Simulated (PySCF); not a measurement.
PySCF input (MN15/def2-TZVPD):

```python
from pyscf import gto, scf, dft

mol = gto.M(
    atom='''
    C    -0.04566875   -0.39730660    0.75842068
    N    -0.06068296    0.82151507    0.08928388
    C    -0.09709549   -0.43786549   -0.70192434
    H     0.80979662    1.34633935    0.06235923
    H    -1.03269690   -0.61561274   -1.21833865
    H     0.71084104   -0.74816657    1.44822405
    H     0.79342538   -0.72213289   -1.25620991
    ''',
    basis='def2-tzvpd',
    charge=0,
    spin=1,
    verbose=4,
)

mf = dft.UKS(mol, xc='mn15').density_fit(auxbasis='def2-universal-jkfit')
mf.grids.level = 4
mf.conv_tol = 1e-9
mf.max_cycle = 100
mf.max_memory = 1500
mf.kernel()
if not mf.converged:
    mf = mf.newton()
    mf.kernel(mf.make_rdm1())
for _ in range(2):
    mo, _, stable, _ = mf.stability(return_status=True)
    if stable:
        break
    mf.kernel(mf.make_rdm1(mo, mf.mo_occ))
mf.analyze()
```

Output:

```
PySCF version 2.14.0

[INPUT] verbose = 4
[INPUT] num. atoms = 7
[INPUT] num. electrons = 23
[INPUT] charge = 0
[INPUT] spin (= nelec alpha-beta = 2S) = 1
[INPUT] symmetry False subgroup None
[INPUT] Mole.unit = angstrom
[INPUT] Symbol           X                Y                Z      unit          X                Y                Z       unit  Magmom
[INPUT]  1 C     -0.045668750000  -0.397306600000   0.758420680000 AA   -0.086301429951  -0.750800661482   1.433207372406 Bohr   0.0
[INPUT]  2 N     -0.060682960000   0.821515070000   0.089283880000 AA   -0.114674174828   1.552438489503   0.168722080539 Bohr   0.0
[INPUT]  3 C     -0.097095490000  -0.437865490000  -0.701924340000 AA   -0.183483884030  -0.827445855498  -1.326444762766 Bohr   0.0
[INPUT]  4 H      0.809796620000   1.346339350000   0.062359230000 AA    1.530293828398   2.544212642225   0.117841866039 Bohr   0.0
[INPUT]  5 H     -1.032696900000  -0.615612740000  -1.218338650000 AA   -1.951514310687  -1.163339477393  -2.302326375472 Bohr   0.0
[INPUT]  6 H      0.710841040000  -0.748166570000   1.448224050000 AA    1.343294883701  -1.413829912855   2.736746821508 Bohr   0.0
[INPUT]  7 H      0.793425380000  -0.722132890000  -1.256209910000 AA    1.499356668479  -1.364633387641  -2.373892684865 Bohr   0.0

nuclear repulsion = 69.9453501409734
number of shells = 59
number of NR pGTOs = 200
number of NR cGTOs = 147
basis = def2-tzvpd
ecp = {}

******** <class 'pyscf.df.df_jk.DFUKS'> ********
method = DFUKS
initial guess = minao
damping factor = 0
level_shift factor = 0
DIIS = <class 'pyscf.scf.diis.CDIIS'>
diis_start_cycle = 1
diis_space = 8
diis_damp = 0
SCF conv_tol = 1e-09
SCF conv_tol_grad = None
SCF max_cycles = 100
direct_scf = False
number electrons alpha = 12  beta = 11
XC library pyscf.dft.libxc version 7.1.2
    S. Lehtola, C. Steigemann, M. J. T. Oliveira, and M. A. L. Marques,  SoftwareX 7, 1–5 (2018)
XC functionals = mn15
    H. S. Yu, X. He, S. L. Li, and D. G. Truhlar,  Chem. Sci. 7, 5032–5051 (2016)
    H. S. Yu, X. He, S. L. Li, and D. G. Truhlar,  Chem. Sci. 7, 5032–5051 (2016)
radial grids:
    Treutler-Ahlrichs [JCP 102, 346 (1995); DOI:10.1063/1.469408] (M4) radial grids

becke partition: Becke, JCP 88, 2547 (1988); DOI:10.1063/1.454033
pruning grids: <function nwchem_prune>
grids dens level: 4
symmetrized grids: False
atomic radii adjust function: <function treutler_atomic_radii_adjust>
small_rho_cutoff = 0
Set gradient conv threshold to 3.16228e-05
tot grids = 147928
******** <class 'pyscf.df.df.DF'> ********
auxbasis = def2-universal-jkfit
init E= -133.552052316058
  alpha nocc = 12  HOMO = -0.157671655102881  LUMO = 0.0329917864518309
  beta  nocc = 11  HOMO = -0.320392103134893  LUMO = -0.157671655102888
[...]
  beta  nocc = 11  HOMO = -0.322942716357225  LUMO = -0.023624985135374
  HOMO = -0.228102486707  LUMO = -0.0236249851354  gap/eV = 5.56412
Extra cycle  E= -133.132897264464  delta_E= -1.1e-11  |g|= 3.15e-06  |ddm|= 1.49e-05
converged SCF energy = -133.132897264464  <S^2> = 0.75376335  2S+1 = 2.0037598
uhf_internal: lowest eigs of H = [0.31181416 0.35684381 0.40570314]
<class 'pyscf.df.df_jk.DFUKS'> wavefunction is stable in the internal stability analysis
**** SCF Summaries ****
Total Energy =                        -133.132897264463622
Nuclear Repulsion Energy =              69.945350140973389
One-electron Energy =                 -317.034348374241858
Two-electron Energy =                  113.956100968804833
Two-electron Coulomb Energy =          132.988712484046033
DFT Exchange-Correlation Energy =      -19.032611515241207
HOMO-LUMO gap [eV] =                     5.564116227670908
**** MO energy ****
                             alpha | beta                alpha | beta
MO #1   energy= -14.114640961627   | -14.1128092324436  occ= 1 | 1
MO #2   energy= -10.0811709123569  | -10.0811476210285  occ= 1 | 1
MO #3   energy= -10.0802013290652  | -10.0731852713076  occ= 1 | 1
MO #4   energy= -1.02057608080032  | -1.01092178897381  occ= 1 | 1
MO #5   energy= -0.711447841236748 | -0.703737384622929 occ= 1 | 1
MO #6   energy= -0.649546947497463 | -0.628488626665309 occ= 1 | 1
MO #7   energy= -0.580125906993633 | -0.568835507881442 occ= 1 | 1
MO #8   energy= -0.500487639212878 | -0.486323798387314 occ= 1 | 1
MO #9   energy= -0.41653170654794  | -0.406403647918108 occ= 1 | 1
MO #10  energy= -0.389915979229    | -0.378634574860904 occ= 1 | 1
MO #11  energy= -0.348025053373483 | -0.322942716357225 occ= 1 | 1
MO #12  energy= -0.228102486707009 | -0.023624985135374 occ= 1 | 0
MO #13  energy= 0.0544045891488568 | 0.0607638988187378 occ= 0 | 0
MO #14  energy= 0.0767865767133725 | 0.0776858976827886 occ= 0 | 0
MO #15  energy= 0.0808204656677324 | 0.0867587858439569 occ= 0 | 0
MO #16  energy= 0.110472144371415  | 0.117460961931193  occ= 0 | 0
MO #17  energy= 0.139395414883852  | 0.146265085652622  occ= 0 | 0
MO #18  energy= 0.154468605061049  | 0.156948016757805  occ= 0 | 0
MO #19  energy= 0.165407624725888  | 0.173739813904533  occ= 0 | 0
MO #20  energy= 0.169720431118406  | 0.176716307856384  occ= 0 | 0
MO #21  energy= 0.189234253983083  | 0.192798039635045  occ= 0 | 0
MO #22  energy= 0.202238177729445  | 0.216484202443146  occ= 0 | 0
MO #23  energy= 0.222275695919164  | 0.223882790410636  occ= 0 | 0
MO #24  energy= 0.238233203759115  | 0.24622417226248   occ= 0 | 0
MO #25  energy= 0.248291339413835  | 0.25378645268357   occ= 0 | 0
MO #26  energy= 0.261448561594776  | 0.266698235483346  occ= 0 | 0
MO #27  energy= 0.268636177558591  | 0.275438914346127  occ= 0 | 0
MO #28  energy= 0.274305750075277  | 0.279673571839905  occ= 0 | 0
MO #29  energy= 0.280528456240495  | 0.281492443489687  occ= 0 | 0
MO #30  energy= 0.298792021827136  | 0.308332695887215  occ= 0 | 0
MO #31  energy= 0.315890439001423  | 0.325729706270946  occ= 0 | 0
MO #32  energy= 0.323740279302805  | 0.328083465495712  occ= 0 | 0
MO #33  energy= 0.32830568305866   | 0.334885397344798  occ= 0 | 0
MO #34  energy= 0.35481300148913   | 0.354692794089469  occ= 0 | 0
MO #35  energy= 0.372614642658544  | 0.381335738081213  occ= 0 | 0
MO #36  energy= 0.384288109132975  | 0.387652337626393  occ= 0 | 0
MO #37  energy= 0.392659486663966  | 0.398443338192782  occ= 0 | 0
MO #38  energy= 0.412087829718689  | 0.417694664808495  occ= 0 | 0
MO #39  energy= 0.415012762569188  | 0.418635241127234  occ= 0 | 0
MO #40  energy= 0.424079332985276  | 0.432819141844183  occ= 0 | 0
MO #41  energy= 0.442015466517752  | 0.445782425344483  occ= 0 | 0
MO #42  energy= 0.448055824487738  | 0.453477667159207  occ= 0 | 0
MO #43  energy= 0.454674640880665  | 0.457449743843577  occ= 0 | 0
MO #44  energy= 0.470940167776605  | 0.472955166158853  occ= 0 | 0
MO #45  energy= 0.47960353919291   | 0.483831688047214  occ= 0 | 0
MO #46  energy= 0.491403427874252  | 0.501012127517695  occ= 0 | 0
MO #47  energy= 0.498967300114667  | 0.510244578341825  occ= 0 | 0
MO #48  energy= 0.528007821024397  | 0.53238524395422   occ= 0 | 0
MO #49  energy= 0.543511304272499  | 0.55278124181636   occ= 0 | 0
MO #50  energy= 0.57514238659188   | 0.581725542477803  occ= 0 | 0
MO #51  energy= 0.582963214414039  | 0.586081156384571  occ= 0 | 0
MO #52  energy= 0.597345716407727  | 0.607423947033984  occ= 0 | 0
MO #53  energy= 0.637204589939032  | 0.64038507822422   occ= 0 | 0
MO #54  energy= 0.664374146807381  | 0.676340005814776  occ= 0 | 0
MO #55  energy= 0.691170035833702  | 0.692975650545183  occ= 0 | 0
MO #56  energy= 0.711997013457485  | 0.717139276473968  occ= 0 | 0
MO #57  energy= 0.736890330739934  | 0.738537713261588  occ= 0 | 0
MO #58  energy= 0.739824352061478  | 0.743893436535042  occ= 0 | 0
MO #59  energy= 0.755541219959521  | 0.756464138831971  occ= 0 | 0
MO #60  energy= 0.772396343952269  | 0.775697290331258  occ= 0 | 0
MO #61  energy= 0.77782024627432   | 0.777726954015866  occ= 0 | 0
MO #62  energy= 0.802716680238334  | 0.805431966469933  occ= 0 | 0
MO #63  energy= 0.841253201482314  | 0.849884491140084  occ= 0 | 0
MO #64  energy= 0.887806340312697  | 0.89658528643962   occ= 0 | 0
MO #65  energy= 0.940401854705438  | 0.94564115825176   occ= 0 | 0
MO #66  energy= 0.986022872002703  | 0.99077416449849   occ= 0 | 0
MO #67  energy= 1.0276147818726    | 1.03314971251953   occ= 0 | 0
MO #68  energy= 1.05621904498997   | 1.07856781877244   occ= 0 | 0
MO #69  energy= 1.13344466131724   | 1.14399393888954   occ= 0 | 0
MO #70  energy= 1.13876200818498   | 1.1704946748051    occ= 0 | 0
MO #71  energy= 1.18641557889762   | 1.19945640830381   occ= 0 | 0
MO #72  energy= 1.19729556807637   | 1.21525339832531   occ= 0 | 0
MO #73  energy= 1.21195235761029   | 1.22062182561956   occ= 0 | 0
MO #74  energy= 1.2583475345169    | 1.2793335743074    occ= 0 | 0
MO #75  energy= 1.3511812520988    | 1.36075928389516   occ= 0 | 0
MO #76  energy= 1.45127293001044   | 1.45413845415204   occ= 0 | 0
MO #77  energy= 1.48571903199138   | 1.5068142065644    occ= 0 | 0
MO #78  energy= 1.54890210596373   | 1.55745666394425   occ= 0 | 0
MO #79  energy= 1.64937944613099   | 1.6539873376861    occ= 0 | 0
MO #80  energy= 1.69808431176659   | 1.72023765485641   occ= 0 | 0
MO #81  energy= 1.72107281040611   | 1.7649038319879    occ= 0 | 0
MO #82  energy= 1.7640339645144    | 1.76679869930645   occ= 0 | 0
MO #83  energy= 1.79176038937601   | 1.80899071393942   occ= 0 | 0
MO #84  energy= 1.8161057753729    | 1.82711000089141   occ= 0 | 0
MO #85  energy= 1.86605078003921   | 1.86626871205208   occ= 0 | 0
MO #86  energy= 1.90333537873109   | 1.91520455743142   occ= 0 | 0
MO #87  energy= 1.9238766121295    | 1.93889209493598   occ= 0 | 0
MO #88  energy= 1.94787082519966   | 1.96791854186326   occ= 0 | 0
MO #89  energy= 1.99756597666815   | 2.00399567934145   occ= 0 | 0
MO #90  energy= 2.05343262871345   | 2.06064679460537   occ= 0 | 0
MO #91  energy= 2.07494377778233   | 2.0886473308417    occ= 0 | 0
MO #92  energy= 2.1104746894957    | 2.12060617931944   occ= 0 | 0
MO #93  energy= 2.24869352037678   | 2.24589140346077   occ= 0 | 0
MO #94  energy= 2.29339466074445   | 2.30343310510413   occ= 0 | 0
MO #95  energy= 2.33516825560304   | 2.34181819549234   occ= 0 | 0
MO #96  energy= 2.37472501880647   | 2.387487517597     occ= 0 | 0
MO #97  energy= 2.41222326936978   | 2.41791997176176   occ= 0 | 0
MO #98  energy= 2.46994532534892   | 2.48378094195773   occ= 0 | 0
MO #99  energy= 2.50766470138362   | 2.52335713775193   occ= 0 | 0
MO #100 energy= 2.54912056205806   | 2.55455335050619   occ= 0 | 0
MO #101 energy= 2.56303909887905   | 2.55965528588681   occ= 0 | 0
MO #102 energy= 2.59949585328683   | 2.59520665604221   occ= 0 | 0
MO #103 energy= 2.62454627134015   | 2.63249758734255   occ= 0 | 0
MO #104 energy= 2.67466820148212   | 2.67922573191308   occ= 0 | 0
[...]
```

It need not be the lowest isomer of its formula.
